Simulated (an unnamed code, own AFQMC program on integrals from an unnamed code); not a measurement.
**CHB (singlet): quantum Monte Carlo beside coupled cluster at angle C2–B1–H3 = 157.1°, 6-31G**

How near does AFQMC come to the top of the ladder for CHB (singlet)?

The runs use the unnamed code, Gaussian basis, and an in-house AFQMC program on its integrals; all values are calculated; 6-31G, frozen cores.

The runs, in order: Full CI; CCSD(T) on RHF; PBE (unrestricted); Full CI; r2SCAN (unrestricted); CCSDT(Q) on RHF; PBE0 (unrestricted); B3LYP (unrestricted); CCSDTQ on RHF; wB97M-V (unrestricted); B2PLYP (unrestricted); Phaseless AFQMC, CISD trial on RHF; Phaseless AFQMC, single-determinant trial on RHF; Free-projection AFQMC, CISD trial on RHF; UHF; CCSD(T) on UHF; Full CI in the symmetry of the determinant; CCSDT(Q) on UHF; CCSDTQ on UHF; Phaseless AFQMC, CISD trial on UHF; Phaseless AFQMC, single-determinant trial on UHF.

12 further runs of the same task are left out: 12 that didn't finish.

### 1 The geometry

The geometry derives from a PBE0/def2-TZVP stationary point (not a proven minimum). One angle is set to the value named; bond lengths are kept.

3 atoms, charge 0, spin multiplicity 1.

Atoms are counted from 1 here; the program's logs count them from 0.

Bond lengths: B1–C2 1.464 Å, B1–H3 1.177 Å. Angles: C2–B1–H3 157.1°.

### 2 Full CI

File in.yaml:

```yaml
crystal:
  periodic: [false, false, false]
  atoms:
    - {symbol: B, position_ang: [-0.174777, 0.000000, 0.093770]}
    - {symbol: C, position_ang: [0.115877, 0.000000, -1.341248]}
    - {symbol: H, position_ang: [0.058900, 0.000000, 1.247479]}
basis:
  gaussian: {orbitals: 6-31G}
correlation: {method: fci, electrons: outside_noble_gas}
```

Started as:

```
$ dft run in.yaml --threads 1 --pin off --events-out ev --progress --plain --max-ram 16896MiB --backend cuda --devices 0, --max-vram 18GiB
```

Standard output (excerpt; [...] marks lines left out):

```text
Functional definition: HF
  name "HF"
  cite "Fock, Z. Phys. 61, 126 (1930) doi:10.1007/BF01340294"
  parent pbe
[...]
447 factors; integrals over basis functions are off by at most 2.0e-7 eV
[...]
mean field -1710.58553208 eV, -62.8628588273 hartree, gradient 4.6e-9 eV, S^2 0.000000; 7 other end points of the search recorded, 0 dependent functions left out; unrestricted orbitals would lower it
determinant -1710.58553208 eV, -62.8628588273 hartree, with singles and doubles -1714.38441623 eV, -63.0024652450 hartree
determinant -1710.57510019 eV, -62.8624754625 hartree, with singles and doubles -1714.42693335 eV, -63.0040277204 hartree
determinant -1710.58553208 eV, -62.8628588273 hartree, with singles and doubles -1714.38793259 eV, -63.0025944688 hartree
determinant -1710.57510019 eV, -62.8624754625 hartree, with singles and doubles -1714.44298808 eV, -63.0046177208 hartree
2 core orbitals not correlated: weight in the atoms' cores, before any rotation towards them, 1.000 or more for the frozen orbitals, at most 0.000 for the correlated occupied ones
reference -1710.58553208 eV, -62.8628588273 hartree; 4, 4 occupied and 14, 14 virtual orbitals, 447 factors
state -1714.66649526 eV, -63.0128314581 hartree
2 core orbitals not correlated: weight in the atoms' cores, before any rotation towards them, 1.000 or more for the frozen orbitals, at most 0.000 for the correlated occupied ones
state -1714.66643671 eV, -63.0128293066 hartree
Total energy: -1714.66649526 eV, -63.0128314581 hartree
```

It took 19 s on 1 × NVIDIA H100 80GB HBM3 with 1 thread of AMD EPYC 7R13 (Zen 3), shared host; peak host memory 1.5 GiB.

From the report: 4,682,448 determinants, symmetry A'.

### 3 CCSD(T) on RHF

Edit in.yaml of step 2 so:

```diff
@@ -8,2 +8,3 @@
   gaussian: {orbitals: 6-31G}
-correlation: {method: fci, electrons: outside_noble_gas}
+magnetization: {spin_polarized: false}
+correlation: {method: ccsd_t, electrons: outside_noble_gas, hamiltonian_folder: ham}
```

Launched as before.

Standard output (excerpt; [...] marks lines left out):

```text
Functional definition: HF
  name "HF"
  cite "Fock, Z. Phys. 61, 126 (1930) doi:10.1007/BF01340294"
  parent pbe
[...]
285 factors; integrals over basis functions are off by at most 2.4e-4 eV
[...]
mean field -1710.58551414 eV, -62.8628581682 hartree, gradient 5.7e-9 eV, S^2 0.000000; 8 other end points of the search recorded, 0 dependent functions left out; unrestricted orbitals would lower it
[...]
reference -1710.57508760 eV, -62.8624750000 hartree; 4, 4 occupied and 14, 14 virtual orbitals, 285 factors
second order -2.98461024 eV of doubles, -0.00000000 eV of singles
cycle   1  -3.86788035 eV  change    1.8e-6 eV  update   4.7e-6
cycle   2  -3.86787758 eV  change    2.8e-6 eV  update   3.7e-6
perturbative correction -0.14257152 eV, -0.0052394067 hartree
Total energy: -1714.58553670 eV, -63.0098562858 hartree
```

Run time: 2.3 s. Hardware: 1 × NVIDIA H100 80GB HBM3 with 1 thread of AMD EPYC 7R13 (Zen 3), shared host; peak host memory 1.5 GiB.

From the report: correlation -4.0104 eV; T1 0.070; largest double amplitude 0.16.

This run also writes the integrals to the folder ham.

### 4 PBE (unrestricted)

Edit in.yaml of step 3 so:

```diff
@@ -8,3 +8,4 @@
   gaussian: {orbitals: 6-31G}
-magnetization: {spin_polarized: false}
-correlation: {method: ccsd_t, electrons: outside_noble_gas, hamiltonian_folder: ham}
+magnetization: {spin_polarized: true, initial_magnetization: 0}
+hamiltonian: {xc: {name: PBE}}
+output: {orbitals: {seedname: orbitals}}
```

Started as:

```
$ dft run in.yaml --threads 1 --pin off --events-out ev --progress --plain --max-ram 5632MiB --backend cpu
```

Standard output (excerpt; [...] marks lines left out):

```text
Functional definition: PBE
  name "PBE"
  cite "Perdew, Burke & Ernzerhof, Phys. Rev. Lett. 77, 3865 (1996) doi:10.1103/PhysRevLett.77.3865"
  parent pbe
[...]
285 factors; integrals over basis functions are off by at most 2.4e-4 eV
[...]
mean field -1719.71749166 eV, -63.1984521521 hartree, gradient 2.7e-6 eV, S^2 1.006333; 17 other end points of the search recorded, 0 dependent functions left out
reference -1719.71751272 eV, -63.1984529259 hartree; 6, 6 occupied and 14, 14 virtual orbitals, 285 factors
Total energy: -1719.71751272 eV, -63.1984529259 hartree
```

It took 2.6 s on 1 thread of AMD EPYC 7R13 (Zen 3), shared host; peak memory 1.5 GiB.

From the report: ⟨S²⟩ of the determinant 1.006 (pure singlet: 0.00). The determinant is far from a pure spin state, so its energy mixes those of several spin states (harmless only where they are near-degenerate, as at dissociation).

### 5 Full CI

File in.yaml:

```yaml
hamiltonian:
  integrals:
    folder: ../ham
correlation: {method: fci}
```

Started as:

```
$ dft run in.yaml --threads 1 --pin off --events-out ev --progress --plain --max-ram 16896MiB --backend cuda --devices 0, --max-vram 18GiB
```

Standard output:

```text
Functional definition: HF
  name "HF"
  cite "Fock, Z. Phys. 61, 126 (1930) doi:10.1007/BF01340294"
  parent pbe
  exchange = exact_x
  correlation = 0
reference -1710.57508760 eV, -62.8624750000 hartree; 4, 4 occupied and 14, 14 virtual orbitals, 285 factors
state -1714.66641037 eV, -63.0128283384 hartree
Total energy: -1714.66641037 eV, -63.0128283384 hartree
```

Run time: 4.1 s. Hardware: 1 × NVIDIA H100 80GB HBM3 with 1 thread of AMD EPYC 7R13 (Zen 3), shared host; peak host memory 1.5 GiB.

From the report: 4,682,448 determinants.

### 6 r2SCAN (unrestricted)

File in.yaml:

```yaml
crystal:
  periodic: [false, false, false]
  atoms:
    - {symbol: B, position_ang: [-0.174777, 0.000000, 0.093770]}
    - {symbol: C, position_ang: [0.115877, 0.000000, -1.341248]}
    - {symbol: H, position_ang: [0.058900, 0.000000, 1.247479]}
basis:
  gaussian: {orbitals: 6-31G}
magnetization: {spin_polarized: true, initial_magnetization: 0}
hamiltonian: {xc: {name: r2SCAN}}
```

Started as:

```
$ dft run in.yaml --threads 1 --pin off --events-out ev --progress --plain --max-ram 5632MiB --backend cpu
```

Standard output (excerpt; [...] marks lines left out):

```text
Functional definition: r2SCAN
  name "r2SCAN"
  cite "Furness, Kaplan, Ning, Perdew & Sun, J. Phys. Chem. Lett. 11, 8208 (2020) doi:10.1021/acs.jpclett.0c02405"
  cite "Furness, Kaplan, Ning, Perdew & Sun, J. Phys. Chem. Lett. 11, 9248 (2020) doi:10.1021/acs.jpclett.0c03077"
  parent r2scan
[...]
285 factors; integrals over basis functions are off by at most 2.4e-4 eV
[...]
mean field -1721.21833924 eV, -63.2536072832 hartree, gradient 5.3e-6 eV, S^2 1.015318; 14 other end points of the search recorded, 0 dependent functions left out
reference -1721.21834467 eV, -63.2536074829 hartree; 6, 6 occupied and 14, 14 virtual orbitals, 285 factors
Total energy: -1721.21834467 eV, -63.2536074829 hartree
```

It took 6 s on 1 thread of AMD EPYC 7R13 (Zen 3), shared host; peak memory 1.5 GiB.

From the report: ⟨S²⟩ of the determinant 1.015 (pure singlet: 0.00). The determinant is far from a pure spin state, so its energy mixes those of several spin states (harmless only where they are near-degenerate, as at dissociation).

### 7 CCSDT(Q) on RHF

Edit in.yaml of step 6 so:

```diff
@@ -8,3 +8,3 @@
   gaussian: {orbitals: 6-31G}
-magnetization: {spin_polarized: true, initial_magnetization: 0}
-hamiltonian: {xc: {name: r2SCAN}}
+magnetization: {spin_polarized: false}
+correlation: {method: ccsdt_q, electrons: outside_noble_gas}
```

Started as:

```
$ dft run in.yaml --threads 1 --pin off --events-out ev --progress --plain --max-ram 16896MiB --backend cuda --devices 0, --max-vram 18GiB
```

Standard output (excerpt; [...] marks lines left out):

```text
Functional definition: HF
  name "HF"
  cite "Fock, Z. Phys. 61, 126 (1930) doi:10.1007/BF01340294"
  parent pbe
[...]
447 factors; integrals over basis functions are off by at most 2.0e-7 eV
[...]
mean field -1710.58553208 eV, -62.8628588273 hartree, gradient 4.6e-9 eV, S^2 0.000000; 8 other end points of the search recorded, 0 dependent functions left out; unrestricted orbitals would lower it
[...]
reference -1710.57510019 eV, -62.8624754625 hartree; 4, 4 occupied and 14, 14 virtual orbitals, 447 factors
second order -2.98463833 eV of doubles, -0.00000000 eV of singles
cycle   1  -3.46055059 eV  change   -4.8e-1 eV  update   8.4e-2
[...]
cycle  18  -4.05191637 eV  change   -2.4e-7 eV  update   8.9e-8
perturbative correction -0.03032254 eV, -0.0011143329 hartree
Total energy: -1714.65733910 eV, -63.0124949755 hartree
```

Run time: 3.7 s. Hardware: 1 × NVIDIA H100 80GB HBM3 with 1 thread of AMD EPYC 7R13 (Zen 3), shared host; peak host memory 1.5 GiB.

From the report: correlation -4.0822 eV; T1 0.073; largest double amplitude 0.35.

### 8 PBE0 (unrestricted)

Edit in.yaml of step 7 so:

```diff
@@ -8,3 +8,4 @@
   gaussian: {orbitals: 6-31G}
-magnetization: {spin_polarized: false}
-correlation: {method: ccsdt_q, electrons: outside_noble_gas}
+magnetization: {spin_polarized: true, initial_magnetization: 0}
+hamiltonian: {xc: {name: PBE0}}
+output: {orbitals: {seedname: orbitals}}
```

Started as:

```
$ dft run in.yaml --threads 1 --pin off --events-out ev --progress --plain --max-ram 5632MiB --backend cpu
```

Standard output (excerpt; [...] marks lines left out):

```text
Functional definition: PBE0
  name "PBE0"
  cite "Adamo & Barone, J. Chem. Phys. 110, 6158 (1999) doi:10.1063/1.478522"
  cite "Perdew, Burke & Ernzerhof, Phys. Rev. Lett. 77, 3865 (1996) doi:10.1103/PhysRevLett.77.3865"
  parent pbe
[...]
285 factors; integrals over basis functions are off by at most 2.4e-4 eV
[...]
mean field -1719.89508840 eV, -63.2049787119 hartree, gradient 2.6e-6 eV, S^2 1.014866; 11 other end points of the search recorded, 0 dependent functions left out
reference -1719.89510441 eV, -63.2049793003 hartree; 6, 6 occupied and 14, 14 virtual orbitals, 285 factors
Total energy: -1719.89510441 eV, -63.2049793003 hartree
```

It took 3.2 s on 1 thread of AMD EPYC 7R13 (Zen 3), shared host; peak memory 1.5 GiB.

From the report: ⟨S²⟩ of the determinant 1.015 (pure singlet: 0.00). The determinant is far from a pure spin state, so its energy mixes those of several spin states (harmless only where they are near-degenerate, as at dissociation).

### 9 B3LYP (unrestricted)

Edit in.yaml of step 8 so:

```diff
@@ -9,3 +9,2 @@
 magnetization: {spin_polarized: true, initial_magnetization: 0}
-hamiltonian: {xc: {name: PBE0}}
-output: {orbitals: {seedname: orbitals}}
+hamiltonian: {xc: {name: B3LYP}}
```

The command is unchanged.

Standard output (excerpt; [...] marks lines left out):

```text
Functional definition: B3LYP
  name "B3LYP"
  cite "Stephens, Devlin, Chabalowski & Frisch, J. Phys. Chem. 98, 11623 (1994) doi:10.1021/j100096a001"
  cite "Becke, Phys. Rev. A 38, 3098 (1988) doi:10.1103/PhysRevA.38.3098"
  cite "Lee, Yang & Parr, Phys. Rev. B 37, 785 (1988) doi:10.1103/PhysRevB.37.785"
  cite "Vosko, Wilk & Nusair, Can. J. Phys. 58, 1200 (1980) doi:10.1139/p80-159"
[...]
285 factors; integrals over basis functions are off by at most 2.4e-4 eV
[...]
mean field -1722.53577425 eV, -63.3020221268 hartree, gradient 4.9e-6 eV, S^2 1.010613; 9 other end points of the search recorded, 0 dependent functions left out
reference -1722.53594217 eV, -63.3020282979 hartree; 6, 6 occupied and 14, 14 virtual orbitals, 285 factors
Total energy: -1722.53594217 eV, -63.3020282979 hartree
```

Wall time 2.4 s (1 thread of AMD EPYC 7R13 (Zen 3), shared host); peak memory 1.5 GiB.

From the report: ⟨S²⟩ of the determinant 1.011 (pure singlet: 0.00). The determinant is far from a pure spin state, so its energy mixes those of several spin states (harmless only where they are near-degenerate, as at dissociation).

### 10 CCSDTQ on RHF

Edit in.yaml of step 9 so:

```diff
@@ -8,3 +8,3 @@
   gaussian: {orbitals: 6-31G}
-magnetization: {spin_polarized: true, initial_magnetization: 0}
-hamiltonian: {xc: {name: B3LYP}}
+magnetization: {spin_polarized: false}
+correlation: {method: ccsdtq, electrons: outside_noble_gas}
```

Started as:

```
$ dft run in.yaml --threads 1 --pin off --events-out ev --progress --plain --max-ram 16896MiB --backend cuda --devices 0, --max-vram 18GiB
```

Standard output (excerpt; [...] marks lines left out):

```text
Functional definition: HF
  name "HF"
  cite "Fock, Z. Phys. 61, 126 (1930) doi:10.1007/BF01340294"
  parent pbe
[...]
447 factors; integrals over basis functions are off by at most 2.0e-7 eV
[...]
mean field -1710.58553208 eV, -62.8628588273 hartree, gradient 4.6e-9 eV, S^2 0.000000; 8 other end points of the search recorded, 0 dependent functions left out; unrestricted orbitals would lower it
[...]
reference -1710.57510019 eV, -62.8624754625 hartree; 4, 4 occupied and 14, 14 virtual orbitals, 447 factors
second order -2.98463833 eV of doubles, -0.00000000 eV of singles
cycle   1  -3.46055106 eV  change   -4.8e-1 eV  update   8.4e-2
[...]
cycle  40  -4.08858621 eV  change    2.9e-9 eV  update   6.3e-7
WARN: these amplitudes may be one of several solutions (largest doubles amplitude 0.59, level shift 0.00 eV)
Total energy: -1714.66368640 eV, -63.0127282343 hartree
```

Wall time 4.3 s (1 × NVIDIA H100 80GB HBM3 with 1 thread of AMD EPYC 7R13 (Zen 3), shared host); peak host memory 1.5 GiB.

From the report: correlation -4.0886 eV; T1 0.069; largest double amplitude 0.59. The report flags that the cluster equations may have other roots.

### 11 wB97M-V (unrestricted)

Edit in.yaml of step 10 so:

```diff
@@ -8,3 +8,4 @@
   gaussian: {orbitals: 6-31G}
-magnetization: {spin_polarized: false}
-correlation: {method: ccsdtq, electrons: outside_noble_gas}
+magnetization: {spin_polarized: true, initial_magnetization: 0}
+hamiltonian: {xc: {name: wB97M-V}}
+output: {orbitals: {seedname: orbitals}}
```

Started as:

```
$ dft run in.yaml --threads 1 --pin off --events-out ev --progress --plain --max-ram 5632MiB --backend cpu
```

Standard output (excerpt; [...] marks lines left out):

```text
Functional definition: wB97M-V
  name "wB97M-V"
  cite "Mardirossian & Head-Gordon, J. Chem. Phys. 144, 214110 (2016) doi:10.1063/1.4952647"
  cite "Becke, J. Chem. Phys. 107, 8554 (1997) doi:10.1063/1.475007"
  cite "Vydrov & Van Voorhis, J. Chem. Phys. 133, 244103 (2010) doi:10.1063/1.3521275"
  # Of w^i u^j: cxij and so on, Table III.
[...]
  gx(w, u) = 1 - cx + cx01*u + cx10*w
[...]
285 factors; integrals over basis functions are off by at most 2.4e-4 eV
91 factors; integrals over basis functions are off by at most 6.8e-6 eV
[...]
mean field -1721.36367817 eV, -63.2589483904 hartree, gradient 2.2e-6 eV, S^2 1.005251; 10 other end points of the search recorded, 0 dependent functions left out
reference -1721.36369976 eV, -63.2589491838 hartree; 6, 6 occupied and 14, 14 virtual orbitals, 285 factors
Total energy: -1721.36369976 eV, -63.2589491838 hartree
```

Run time: 19 s. Hardware: 1 thread of AMD EPYC 7R13 (Zen 3), shared host; peak memory 1.5 GiB.

From the report: ⟨S²⟩ of the determinant 1.005 (pure singlet: 0.00). The determinant is far from a pure spin state, so its energy mixes those of several spin states (harmless only where they are near-degenerate, as at dissociation).

### 12 B2PLYP (unrestricted)

Edit in.yaml of step 11 so:

```diff
@@ -9,3 +9,3 @@
 magnetization: {spin_polarized: true, initial_magnetization: 0}
-hamiltonian: {xc: {name: wB97M-V}}
-output: {orbitals: {seedname: orbitals}}
+hamiltonian: {xc: {name: B2PLYP}}
+correlation: {electrons: outside_noble_gas}
```

Same command.

Standard output (excerpt; [...] marks lines left out):

```text
Functional definition: B2PLYP
  name "B2PLYP"
  cite "Grimme, J. Chem. Phys. 124, 034108 (2006) doi:10.1063/1.2148954"
  cite "Becke, Phys. Rev. A 38, 3098 (1988) doi:10.1103/PhysRevA.38.3098"
  cite "Lee, Yang & Parr, Phys. Rev. B 37, 785 (1988) doi:10.1103/PhysRevB.37.785"
[...]
285 factors; integrals over basis functions are off by at most 2.4e-4 eV
[...]
mean field -1718.79739623 eV, -63.1646392687 hartree, gradient 7.7e-10 eV, S^2 1.023600; 11 other end points of the search recorded, 0 dependent functions left out
2 core orbitals not correlated: weight in the atoms' cores, before any rotation towards them, 1.000 or more for the frozen orbitals, at most 0.000 for the correlated occupied ones
reference -1718.79750470 eV, -63.1646432551 hartree; 4, 4 occupied and 14, 14 virtual orbitals, 285 factors
second order -3.56553009 eV of doubles, -0.00000000 eV of singles
Total energy: -1719.76019783 eV, -63.2000215749 hartree
```

Run time: 2.7 s. Hardware: 1 thread of AMD EPYC 7R13 (Zen 3), shared host; peak memory 1.5 GiB.

From the report: ⟨S²⟩ of the determinant 1.024 (pure singlet: 0.00). The determinant is far from a pure spin state, so its energy mixes those of several spin states (harmless only where they are near-degenerate, as at dissociation).

### 13 Phaseless AFQMC, CISD trial on RHF

It reads the integrals that the CCSD(T) run on this determinant wrote.

Started as:

```
$ afqmc ham --method phaseless --trial cisd --walkers 4000 --populations 20 --least-time 60 --time-step 0.005 --steps-per-block 50 --equilibration-blocks 28 --max-blocks 4000 --target-error 0.00017 --factor-cut 1e-05 --seed 7245 --release-times 0.24,0.51,0.99,1.62,2.4 --release-step 0.03 --release-every 3 --taylor-order 6
```

Standard output:

```text
orbitals 18  electrons 4 4  factors 113 of 285
reference energy -62.86247500 Eh
CCSD correlation -0.14214148 Eh in 21 cycles, weight of the determinant in the CISD state 0.8190
energy of the start -63.004612 Eh
 block  time / (1/Eh)  mean weight  energy / Eh
     1     0.250  1.0000  -63.003398
     2     0.500  1.0000  -63.004073
     3     0.750  0.9998  -63.005199
     4     1.000  1.0000  -63.006181
     5     1.250  1.0000  -63.006870
     6     1.500  1.0001  -63.007490
     7     1.750  1.0000  -63.007787
     8     2.000  0.9997  -63.008315
     9     2.250  1.0000  -63.009134
    10     2.500  0.9998  -63.009585
    13     3.250  0.9997  -63.008988
    16     4.000  1.0000  -63.009230
    19     4.750  0.9999  -63.010015
    22     5.500  1.0001  -63.009503
    25     6.250  0.9996  -63.009611
    28     7.000  0.9999  -63.010322
    31     7.750  1.0001  -63.009423
    34     8.500  1.0000  -63.010968
    37     9.250  0.9999  -63.010410
    40    10.000  1.0000  -63.012648
    43    10.750  1.0000  -63.010363
    46    11.500  0.9999  -63.009937
    49    12.250  1.0001  -63.010740
    52    13.000  0.9996  -63.009730
    55    13.750  1.0002  -63.010847
    58    14.500  0.9999  -63.010912
    61    15.250  1.0001  -63.010827
    64    16.000  1.0002  -63.011207
    67    16.750  1.0000  -63.011151
    70    17.500  1.0001  -63.011839
    73    18.250  1.0003  -63.011198
    76    19.000  1.0001  -63.011002
    79    19.750  1.0000  -63.011703
    82    20.500  1.0000  -63.012546
    85    21.250  1.0002  -63.011415
    88    22.000  0.9996  -63.011678
    91    22.750  0.9997  -63.010799
    94    23.500  1.0001  -63.011281
    97    24.250  0.9999  -63.011956
   100    25.000  1.0000  -63.011773
   103    25.750  0.9999  -63.012939
   106    26.500  1.0000  -63.012081
   109    27.250  1.0000  -63.012595
   112    28.000  0.9998  -63.010336
   115    28.750  1.0000  -63.010429
   118    29.500  0.9998  -63.012324
   121    30.250  1.0000  -63.011060
   124    31.000  1.0000  -63.010787
   127    31.750  1.0001  -63.011618
error from the spread of 20 populations
released: time / (1/Eh)  energy / Eh  error  mean overlap
  0.24  -63.011630  0.000162  0.9998
  0.51  -63.011721  0.000147  0.9996
  0.99  -63.012262  0.000175  0.9982
  1.62  -63.012301  0.000210  0.9988
  2.40  -63.012455  0.000235  0.9982
energy -63.011230 +/- 0.000165 Eh
```

Energy -1714.6229 ± 0.0045 eV. Caveats: constraint bias not in the error.

[end of part 1 of 2]
